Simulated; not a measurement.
Question: CdIn2Te4 in space group I-4 (No. 82; Cd on 2a, In on 2b, In on 2d, Te on 8g) is relaxed with r²SCAN in a plane-wave PAW code. What lattice parameters of the conventional cell result?

Answer: a = 6.362 Å, c = 12.582 Å.

Question: Give the free coordinates with the occupied sites.

Answer: In one choice of origin and axes:

```json
[
 {"atom": "Cd", "site": "2a", "symmetry": "-4..", "x": "0.0000", "y": "0.0000", "z": "0.0000"},
 {"atom": "In", "site": "2b", "symmetry": "-4..", "x": "0.0000", "y": "0.0000", "z": "0.5000"},
 {"atom": "In", "site": "2d", "symmetry": "-4..", "x": "0.5000", "y": "0.0000", "z": "0.2500"},
 {"atom": "Te", "site": "8g", "symmetry": "1", "x": "0.2272", "y": "0.2679", "z": "0.3639"}
]
```

Question: Is it a metal or does it have a gap at this level?

Answer: A gap of 1.35 eV, direct.

Measured, for comparison: gap (eV) 1.26 [temperature not stated; as given in Sangtae Kim, Miso Lee, Changho Hong et al., Scientific Data (2020), doi:10.1038/s41597-020-00723-8] against 1.35 (no spin–orbit coupling). The calculation is for a static lattice.

The workflow started from a Materials Project entry (that database holds measured and hypothetical structures alike); the Crystallography Open Database files this formula in space group No. 82, but the cells were not matched. Its standing as an ambient phase is unchecked. Symmetry was held in the r²SCAN relaxation; its stability against distortions is not shown here. Scalar-relativistic: spin–orbit coupling is off unless named, which matters more the heavier the elements.

Potentials: the earlier of the program's two PAW sets. The files were generated under PBE; for other functionals the program regenerates the frozen cores, and for LDA and PBEsol the local potential too.
